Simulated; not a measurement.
We consider zinc-blende AlP, described by r²SCAN50 (plane waves, PAW).

Numerical settings: plane-wave cutoff 520 eV, 8×8×8 k mesh, Fermi–Dirac smearing 0.01 eV, scalar-relativistic PAW data made under PBE.

Equation-of-state points:

| V (Å³/atom) | E − E_lowest (meV/atom) |
|---|---|
| 19.113 | 19.07 |
| 19.616 | 5.06 |
| 20.119 | 0.00 |
| 20.565 | 2.18 |
| 21.125 | 12.75 |

Task: Estimate the bulk modulus and its pressure derivative from these points.

Result: V0 = 20.178 Å³/atom, B0 = 99.7 GPa, B′ = 3.9 (fit to the energies at full precision).

Measured, for comparison: equilibrium volume per atom 20.25 Å³/atom (static lattice: zero-point anharmonic expansion removed; as tabulated in Mejia-Rodriguez and Trickey (2018), arXiv:1807.09216). Computed (rounded) less measured: equilibrium volume per atom -0.3 %.

The computed numbers hold no vibrational or temperature effects.
